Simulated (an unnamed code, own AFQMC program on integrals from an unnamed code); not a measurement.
**C2H4 (singlet): AFQMC on the coupled-cluster ladder at scale of all distances = 1.514, 6-31G**

Aim: compute C2H4 (singlet) with auxiliary-field quantum Monte Carlo on the same integrals as coupled cluster, and set the energies side by side.

Method: 6-31G, frozen cores; program: unnamed code, Gaussian basis, and an in-house AFQMC program on its integrals; all values are calculated.

Plan: PBE (unrestricted); r2SCAN (unrestricted); PBE0 (unrestricted); B3LYP (unrestricted); wB97M-V (unrestricted); B2PLYP (unrestricted); CCSD(T) on RHF; CCSDT(Q) on RHF; Phaseless AFQMC, CISD trial on RHF; Phaseless AFQMC, single-determinant trial on RHF; Phaseless AFQMC, CISD trial on RHF; UHF; CCSD(T) on UHF; CCSDT(Q) on UHF; Phaseless AFQMC, CISD trial on UHF; Phaseless AFQMC, single-determinant trial on UHF; Phaseless AFQMC, CISD trial on UHF.

7 further runs of the same task are left out: 7 that didn't finish.

**1. The geometry**

The geometry derives from a PBE0/def2-TZVP stationary point (not a proven minimum). All distances are scaled together.

6 atoms, charge 0, spin multiplicity 1.

Atoms are counted from 1 here; the program's logs count them from 0.

No contacts short enough for the rule that draws bonds.

**2. PBE (unrestricted)**

File in.yaml:

```yaml
crystal:
  periodic: [false, false, false]
  atoms:
    - {symbol: C, position_ang: [0.000000, 0.000000, 1.001493]}
    - {symbol: C, position_ang: [0.000000, 0.000000, -1.001493]}
    - {symbol: H, position_ang: [0.000000, 1.397695, 1.863695]}
    - {symbol: H, position_ang: [0.000000, -1.397695, 1.863695]}
    - {symbol: H, position_ang: [0.000000, 1.397695, -1.863695]}
    - {symbol: H, position_ang: [0.000000, -1.397695, -1.863695]}
basis:
  gaussian: {orbitals: 6-31G}
magnetization: {spin_polarized: true, initial_magnetization: 0}
hamiltonian: {xc: {name: PBE}}
output: {orbitals: {seedname: orbitals}}
```

Started as:

```bash
dft run in.yaml --threads 1 --pin off --events-out ev --progress --plain --max-ram 1382MiB
```

Output:

```text
Functional definition: PBE
  name "PBE"
  cite "Perdew, Burke & Ernzerhof, Phys. Rev. Lett. 77, 3865 (1996) doi:10.1103/PhysRevLett.77.3865"
  parent pbe
  parameter kappa = 0.804
  parameter beta = 0.06672455060314922
  exchange = pbe_x(kappa = kappa, mu = beta*pi^2/3)
  correlation = pbe_c(beta = beta)
382 factors; integrals over basis functions are off by at most 2.8e-4 eV
mean field evaluation 1: about -2120.0152 eV, gradient 1.7e1 eV
mean field evaluation 2: about -2096.3034 eV, gradient 4.6e1 eV
mean field evaluation 4: about -2122.0730 eV, gradient 9.3e-1 eV
mean field evaluation 8: about -2122.0732 eV, gradient 5.2e-2 eV
mean field evaluation 16: about -2122.1034 eV, gradient 1.1e0 eV
mean field evaluation 32: about -2122.1986 eV, gradient 1.3e-1 eV
mean field evaluation 64: about -2120.8459 eV, gradient 2.1e-5 eV
mean field -2122.19877428 eV, -77.9893664767 hartree, gradient 2.0e-5 eV, S^2 0.534819; 10 other end points of the search recorded, 0 dependent functions left out
reference -2122.19879967 eV, -77.9893674097 hartree; 8, 8 occupied and 18, 18 virtual orbitals, 382 factors
Total energy: -2122.19879967 eV, -77.9893674097 hartree
```

Run time: 2.3 s. Hardware: 1 thread of Arm Neoverse V2, shared host.

From the report: ⟨S²⟩ of the determinant 0.535 (pure singlet: 0.00). The determinant is far from a pure spin state, so its energy mixes those of several spin states (harmless only where they are near-degenerate, as at dissociation).

**3. r2SCAN (unrestricted)**

in.yaml: that of step 2 with these lines changed.

```diff
@@ -12,3 +12,2 @@
 magnetization: {spin_polarized: true, initial_magnetization: 0}
-hamiltonian: {xc: {name: PBE}}
-output: {orbitals: {seedname: orbitals}}
+hamiltonian: {xc: {name: r2SCAN}}
```

Same command.

Output, shortened:

```text
Functional definition: r2SCAN
  name "r2SCAN"
  cite "Furness, Kaplan, Ning, Perdew & Sun, J. Phys. Chem. Lett. 11, 8208 (2020) doi:10.1021/acs.jpclett.0c02405"
  cite "Furness, Kaplan, Ning, Perdew & Sun, J. Phys. Chem. Lett. 11, 9248 (2020) doi:10.1021/acs.jpclett.0c03077"
  parent r2scan
[...]
382 factors; integrals over basis functions are off by at most 2.8e-4 eV
[...]
mean field -2123.42098452 eV, -78.0342818746 hartree, gradient 1.2e-5 eV, S^2 0.812986; 7 other end points of the search recorded, 0 dependent functions left out
reference -2123.42099162 eV, -78.0342821357 hartree; 8, 8 occupied and 18, 18 virtual orbitals, 382 factors
Total energy: -2123.42099162 eV, -78.0342821357 hartree
```

Wall time 3.7 s (1 thread of Arm Neoverse V2, shared host).

From the report: ⟨S²⟩ of the determinant 0.813 (pure singlet: 0.00). The determinant is far from a pure spin state, so its energy mixes those of several spin states (harmless only where they are near-degenerate, as at dissociation).

**4. PBE0 (unrestricted)**

in.yaml: that of step 3 with these lines changed.

```diff
@@ -12,2 +12,3 @@
 magnetization: {spin_polarized: true, initial_magnetization: 0}
-hamiltonian: {xc: {name: r2SCAN}}
+hamiltonian: {xc: {name: PBE0}}
+output: {orbitals: {seedname: orbitals}}
```

The command is unchanged.

Output, shortened:

```text
Functional definition: PBE0
  name "PBE0"
  cite "Adamo & Barone, J. Chem. Phys. 110, 6158 (1999) doi:10.1063/1.478522"
  cite "Perdew, Burke & Ernzerhof, Phys. Rev. Lett. 77, 3865 (1996) doi:10.1103/PhysRevLett.77.3865"
  parent pbe
[...]
382 factors; integrals over basis functions are off by at most 2.8e-4 eV
[...]
mean field -2121.62402150 eV, -77.9682447018 hartree, gradient 1.3e-5 eV, S^2 0.810764; 4 other end points of the search recorded, 0 dependent functions left out
reference -2121.62404063 eV, -77.9682454046 hartree; 8, 8 occupied and 18, 18 virtual orbitals, 382 factors
Total energy: -2121.62404063 eV, -77.9682454046 hartree
```

Wall time 1.3 s (1 thread of Arm Neoverse V2, shared host).

From the report: ⟨S²⟩ of the determinant 0.811 (pure singlet: 0.00). The determinant is far from a pure spin state, so its energy mixes those of several spin states (harmless only where they are near-degenerate, as at dissociation).

**5. B3LYP (unrestricted)**

in.yaml: that of step 4 with these lines changed.

```diff
@@ -12,3 +12,2 @@
 magnetization: {spin_polarized: true, initial_magnetization: 0}
-hamiltonian: {xc: {name: PBE0}}
-output: {orbitals: {seedname: orbitals}}
+hamiltonian: {xc: {name: B3LYP}}
```

Same command.

Output, shortened:

```text
Functional definition: B3LYP
  name "B3LYP"
  cite "Stephens, Devlin, Chabalowski & Frisch, J. Phys. Chem. 98, 11623 (1994) doi:10.1021/j100096a001"
  cite "Becke, Phys. Rev. A 38, 3098 (1988) doi:10.1103/PhysRevA.38.3098"
  cite "Lee, Yang & Parr, Phys. Rev. B 37, 785 (1988) doi:10.1103/PhysRevB.37.785"
  cite "Vosko, Wilk & Nusair, Can. J. Phys. 58, 1200 (1980) doi:10.1139/p80-159"
[...]
382 factors; integrals over basis functions are off by at most 2.8e-4 eV
[...]
mean field -2124.86825284 eV, -78.0874680044 hartree, gradient 1.7e-5 eV, S^2 0.754236; 4 other end points of the search recorded, 0 dependent functions left out
reference -2124.86847357 eV, -78.0874761161 hartree; 8, 8 occupied and 18, 18 virtual orbitals, 382 factors
Total energy: -2124.86847357 eV, -78.0874761161 hartree
```

It took 1.4 s on 1 thread of Arm Neoverse V2, shared host.

From the report: ⟨S²⟩ of the determinant 0.754 (pure singlet: 0.00). The determinant is far from a pure spin state, so its energy mixes those of several spin states (harmless only where they are near-degenerate, as at dissociation).

**6. wB97M-V (unrestricted)**

in.yaml: that of step 5 with these lines changed.

```diff
@@ -12,2 +12,3 @@
 magnetization: {spin_polarized: true, initial_magnetization: 0}
-hamiltonian: {xc: {name: B3LYP}}
+hamiltonian: {xc: {name: wB97M-V}}
+output: {orbitals: {seedname: orbitals}}
```

Launched as before.

Output, shortened:

```text
Functional definition: wB97M-V
  name "wB97M-V"
  cite "Mardirossian & Head-Gordon, J. Chem. Phys. 144, 214110 (2016) doi:10.1063/1.4952647"
  cite "Becke, J. Chem. Phys. 107, 8554 (1997) doi:10.1063/1.475007"
  cite "Vydrov & Van Voorhis, J. Chem. Phys. 133, 244103 (2010) doi:10.1063/1.3521275"
  # Of w^i u^j: cxij and so on, Table III.
[...]
  gx(w, u) = 1 - cx + cx01*u + cx10*w
  gss(w, u) = css00 + css04*u^4 + css10*w + css20*w^2 + css43*w^4*u^3
  gos(w, u) = cos00 + cos10*w + (cos20 + cos21*u)*w^2 + (cos60 + cos61*u)*w^6
[...]
      + integral(e_c_pw_mod_opposite_spin*gos(b97_w_opposite, b97_u_opposite)) + vv10(b, c)
382 factors; integrals over basis functions are off by at most 2.8e-4 eV
130 factors; integrals over basis functions are off by at most 1.3e-5 eV
[...]
mean field -2122.69776514 eV, -78.0077040528 hartree, gradient 2.2e-5 eV, S^2 0.771114; 3 other end points of the search recorded, 0 dependent functions left out
reference -2122.69779275 eV, -78.0077050672 hartree; 8, 8 occupied and 18, 18 virtual orbitals, 382 factors
Total energy: -2122.69779275 eV, -78.0077050672 hartree
```

It took 6.5 s on 1 thread of Arm Neoverse V2, shared host.

From the report: ⟨S²⟩ of the determinant 0.771 (pure singlet: 0.00). The determinant is far from a pure spin state, so its energy mixes those of several spin states (harmless only where they are near-degenerate, as at dissociation).

**7. B2PLYP (unrestricted)**

in.yaml: that of step 6 with these lines changed.

```diff
@@ -12,3 +12,3 @@
 magnetization: {spin_polarized: true, initial_magnetization: 0}
-hamiltonian: {xc: {name: wB97M-V}}
-output: {orbitals: {seedname: orbitals}}
+hamiltonian: {xc: {name: B2PLYP}}
+correlation: {electrons: outside_noble_gas}
```

The command is unchanged.

Output, shortened:

```text
Functional definition: B2PLYP
  name "B2PLYP"
  cite "Grimme, J. Chem. Phys. 124, 034108 (2006) doi:10.1063/1.2148954"
  cite "Becke, Phys. Rev. A 38, 3098 (1988) doi:10.1103/PhysRevA.38.3098"
  cite "Lee, Yang & Parr, Phys. Rev. B 37, 785 (1988) doi:10.1103/PhysRevB.37.785"
[...]
382 factors; integrals over basis functions are off by at most 2.8e-4 eV
[...]
mean field -2119.02273692 eV, -77.8726492566 hartree, gradient 5.6e-6 eV, S^2 0.977367; 9 other end points of the search recorded, 0 dependent functions left out
2 core orbitals not correlated: weight in the atoms' cores, before any rotation towards them, 1.000 or more for the frozen orbitals, at most 0.000 for the correlated occupied ones
reference -2119.02287907 eV, -77.8726544805 hartree; 6, 6 occupied and 18, 18 virtual orbitals, 382 factors
second order -7.23216428 eV of doubles, -0.00000000 eV of singles
Total energy: -2120.97556343 eV, -77.9444143070 hartree
```

Run time: 2.2 s. Hardware: 1 thread of Arm Neoverse V2, shared host.

From the report: ⟨S²⟩ of the determinant 0.977 (pure singlet: 0.00). The determinant is far from a pure spin state, so its energy mixes those of several spin states (harmless only where they are near-degenerate, as at dissociation).

**8. CCSD(T) on RHF**

in.yaml: that of step 7 with these lines changed.

```diff
@@ -11,4 +11,3 @@
   gaussian: {orbitals: 6-31G}
-magnetization: {spin_polarized: true, initial_magnetization: 0}
-hamiltonian: {xc: {name: B2PLYP}}
-correlation: {electrons: outside_noble_gas}
+magnetization: {spin_polarized: false}
+correlation: {method: ccsd_t, electrons: outside_noble_gas, hamiltonian_folder: ham}
```

The command is unchanged.

Output, shortened:

```text
Functional definition: HF
  name "HF"
  cite "Fock, Z. Phys. 61, 126 (1930) doi:10.1007/BF01340294"
  parent pbe
[...]
382 factors; integrals over basis functions are off by at most 2.8e-4 eV
[...]
mean field -2106.26752160 eV, -77.4039037392 hartree, gradient 1.9e-6 eV, S^2 0.000000; 4 other end points of the search recorded, 0 dependent functions left out; unrestricted orbitals would lower it
determinant -2106.26752160 eV, -77.4039037392 hartree, with singles and doubles -2115.70485628 eV, -77.7507193921 hartree
determinant -2103.71055673 eV, -77.3099370136 hartree, with singles and doubles -2111.41543151 eV, -77.5930859393 hartree
[...]
unrestricted determinant -2109.23222563 eV, -77.5128546028 hartree, S^2 1.6714
2 core orbitals not correlated: weight in the atoms' cores, before any rotation towards them, 1.000 or more for the frozen orbitals, at most 0.000 for the correlated occupied ones
reference -2106.26752160 eV, -77.4039037392 hartree; 6, 6 occupied and 18, 18 virtual orbitals, 382 factors
second order -8.42353052 eV of doubles, -0.00000000 eV of singles
cycle   1  -7.87055662 eV  change   -7.3e-1 eV  update   1.4e-1
[...]
cycle  15  -9.49655094 eV  change    4.8e-6 eV  update   1.3e-6
perturbative correction -0.75851530 eV, -0.0278749232 hartree
WARN: these amplitudes may be one of several solutions (largest doubles amplitude 0.41, level shift 3.14 eV)
Total energy: -2116.52258784 eV, -77.7807704726 hartree
```

Run time: 0.72 s. Hardware: 1 thread of Arm Neoverse V2, shared host.

From the report: correlation -10.2551 eV; T1 0.027; largest double amplitude 0.41. The report flags that the cluster equations may have other roots.

This run also writes the integrals to the folder ham.

**9. CCSDT(Q) on RHF**

in.yaml: that of step 8 with these lines changed.

```diff
@@ -12,2 +12,2 @@
 magnetization: {spin_polarized: false}
-correlation: {method: ccsd_t, electrons: outside_noble_gas, hamiltonian_folder: ham}
+correlation: {method: ccsdt_q, electrons: outside_noble_gas}
```

The command is unchanged.

Output, shortened:

```text
Functional definition: HF
  name "HF"
  cite "Fock, Z. Phys. 61, 126 (1930) doi:10.1007/BF01340294"
  parent pbe
[...]
627 factors; integrals over basis functions are off by at most 6.3e-8 eV
[...]
mean field -2106.26761936 eV, -77.4039073321 hartree, gradient 2.1e-6 eV, S^2 0.000000; 4 other end points of the search recorded, 0 dependent functions left out; unrestricted orbitals would lower it
determinant -2106.26761936 eV, -77.4039073321 hartree, with singles and doubles -2115.70487913 eV, -77.7507202316 hartree
determinant -2103.71068433 eV, -77.3099417028 hartree, with singles and doubles -2111.41554075 eV, -77.5930899537 hartree
[...]
unrestricted determinant -2109.23226291 eV, -77.5128559728 hartree, S^2 1.6714
2 core orbitals not correlated: weight in the atoms' cores, before any rotation towards them, 1.000 or more for the frozen orbitals, at most 0.000 for the correlated occupied ones
reference -2106.26761936 eV, -77.4039073321 hartree; 6, 6 occupied and 18, 18 virtual orbitals, 627 factors
second order -8.42363154 eV of doubles, -0.00000000 eV of singles
cycle   1  -7.87056941 eV  change   -7.3e-1 eV  update   1.6e-1
[...]
cycle  22  -10.19406426 eV  change   -5.7e-8 eV  update   1.6e-7
perturbative correction -0.07096110 eV, -0.0026077723 hartree
WARN: these amplitudes may be one of several solutions (largest doubles amplitude 0.45, level shift 3.14 eV)
Total energy: -2116.53264472 eV, -77.7811400562 hartree
```

Wall time 2.8 s (1 thread of Arm Neoverse V2, shared host).

From the report: correlation -10.2650 eV; T1 0.026; largest double amplitude 0.45. The report flags that the cluster equations may have other roots.

**10. Phaseless AFQMC, CISD trial on RHF**

It reads the integrals that the CCSD(T) run on this determinant wrote.

Started as:

```bash
afqmc ham --method phaseless --trial cisd --walkers 70 --populations 1 --least-time 40 --time-step 0.005 --steps-per-block 50 --equilibration-blocks 40 --max-blocks 300 --target-error 0.00084 --factor-cut 1e-05 --seed 4559 --release-times 0.24,0.51,0.99,1.62,2.4 --release-step 0.03 --release-every 4 --taylor-order 6
```

Output:

```text
orbitals 24  electrons 6 6  factors 155 of 382
reference energy -77.40390374 Eh
CCSD correlation -0.34899205 Eh in 14 cycles, weight of the determinant in the CISD state 0.6757
energy of the start -77.752896 Eh
 block  time / (1/Eh)  mean weight  energy / Eh
     1     0.250  1.0006  -77.741632
     2     0.500  1.0014  -77.742141
     3     0.750  1.0003  -77.743962
     4     1.000  1.0018  -77.748365
     5     1.250  0.9987  -77.750258
     6     1.500  1.0005  -77.744509
     7     1.750  0.9980  -77.745866
     8     2.000  0.9996  -77.753044
     9     2.250  1.0003  -77.756610
    10     2.500  0.9996  -77.748391
    17     4.250  0.9972  -77.791120
    25     6.250  1.0010  -77.757703
    33     8.250  1.0008  -77.767409
    41    10.250  0.9994  -77.771018
    49    12.250  1.0008  -77.760522
    57    14.250  1.0019  -77.762966
    65    16.250  1.0008  -77.755514
    73    18.250  1.0007  -77.755225
    81    20.250  0.9998  -77.777467
    89    22.250  0.9985  -77.748767
    97    24.250  0.9993  -77.813411
   105    26.250  1.0011  -77.761443
   113    28.250  1.0010  -77.761526
   121    30.250  1.0007  -77.788553
   129    32.250  1.0013  -77.774380
   137    34.250  1.0011  -77.763831
   145    36.250  0.9980  -77.775608
   153    38.250  1.0005  -77.771542
   161    40.250  0.9997  -77.776613
   169    42.250  1.0009  -77.776575
   177    44.250  0.9987  -77.765860
   185    46.250  0.9967  -77.768127
   193    48.250  0.9992  -77.751841
   201    50.250  0.9999  -77.800744
   209    52.250  0.9993  -77.795593
   217    54.250  1.0008  -77.814068
   225    56.250  1.0002  -77.763518
   233    58.250  1.0020  -77.764389
   241    60.250  1.0002  -77.784271
   249    62.250  0.9988  -77.773799
   257    64.250  0.9991  -77.797077
   265    66.250  1.0001  -77.792961
   273    68.250  0.9994  -77.762501
   281    70.250  0.9847  -77.836154
   289    72.250  1.0006  -77.756566
   297    74.250  1.0001  -77.757967
   305    76.250  0.9991  -77.769974
   313    78.250  1.0003  -77.747918
   321    80.250  1.0002  -77.758298
   329    82.250  0.9986  -77.781917
   337    84.250  1.0000  -77.754221
blocks merged  error / Eh  count
     1  0.001105  300
     2  0.001363  150
     4  0.001589  75
     8  0.002043  37
    16  0.002368  18
    32  0.002081  9
released: time / (1/Eh)  energy / Eh  error  mean overlap
  0.24  -77.774076  0.002086  1.0008
  0.51  -77.775541  0.001946  0.9961
  0.99  -77.773956  0.002155  1.0006
  1.62  -77.778311  0.002540  0.9941
  2.40  -77.777729  0.002798  0.9905
energy -77.772288 +/- 0.002368 Eh
```

Energy -2116.2918 ± 0.0644 eV. Caveats: constraint bias not in the error; error above the target; other roots.

**11. Phaseless AFQMC, single-determinant trial on RHF**

It reads the integrals that the CCSD(T) run on this determinant wrote.

Started as:

```bash
afqmc ham --method phaseless --trial hf --walkers 140 --populations 1 --least-time 40 --time-step 0.005 --steps-per-block 20 --equilibration-blocks 160 --max-blocks 600 --target-error 0.00252 --factor-cut 1e-05 --seed 3267 --taylor-order 6
```

Output:

```text
orbitals 24  electrons 6 6  factors 155 of 382
reference energy -77.40390374 Eh
CCSD correlation -0.34899205 Eh in 14 cycles, weight of the determinant in the CISD state 0.6757
energy of the start -77.403904 Eh
 block  time / (1/Eh)  mean weight  energy / Eh
     1     0.100  1.0017  -77.444954
     2     0.200  1.0005  -77.477172
     3     0.300  1.0004  -77.504480
     4     0.400  1.0016  -77.529452
     5     0.500  1.0029  -77.537966
     6     0.600  1.0019  -77.564029
     7     0.700  1.0011  -77.569115
     8     0.800  1.0010  -77.595611
     9     0.900  1.0009  -77.613710
    10     1.000  1.0011  -77.620842
    20     2.000  1.0007  -77.678958
    39     3.900  1.0011  -77.699630
    58     5.800  1.0002  -77.764813
    77     7.700  1.0015  -77.786169
    96     9.600  0.9995  -77.776035
   115    11.500  1.0004  -77.726114
   134    13.400  1.0010  -77.795362
   153    15.300  0.9992  -77.708128
   172    17.200  0.9996  -77.670278
   191    19.100  0.9986  -77.725208
   210    21.000  0.9995  -77.822816
   229    22.900  0.9991  -77.749814
   248    24.800  1.0010  -77.744358
   267    26.700  0.9975  -77.749227
   286    28.600  1.0011  -77.739857
   305    30.500  0.9999  -77.701372
   324    32.400  1.0012  -77.796596
   343    34.300  1.0012  -77.758911
   362    36.200  0.9960  -77.682724
   381    38.100  1.0004  -77.858743
   400    40.000  1.0012  -77.760959
   419    41.900  0.9989  -77.727290
   438    43.800  1.0000  -77.668379
   457    45.700  0.9988  -77.773995
   476    47.600  1.0007  -77.740565
   495    49.500  0.9997  -77.748176
   514    51.400  1.0018  -77.680762
   533    53.300  0.9990  -77.752306
   552    55.200  1.0004  -77.657623
   571    57.100  1.0017  -77.740964
   590    59.000  0.9989  -77.698033
   609    60.900  0.9985  -77.730692
   628    62.800  0.9998  -77.703000
   647    64.700  1.0002  -77.722698
   666    66.600  0.9991  -77.785272
   685    68.500  0.9993  -77.742417
   704    70.400  1.0007  -77.766222
   723    72.300  0.9977  -77.728086
   742    74.200  0.9995  -77.780360
blocks merged  error / Eh  count
     1  0.001810  600
     2  0.002336  300
     4  0.002976  150
     8  0.003645  75
    16  0.003486  37
    32  0.002933  18
    64  0.001804  9
energy -77.747446 +/- 0.003486 Eh
```

Hardware: 1 thread of Arm Neoverse V2, shared host.

Energy -2115.6158 ± 0.0948 eV. Caveats: constraint bias not in the error; other roots.

(Part 1 of 2 ends here.)
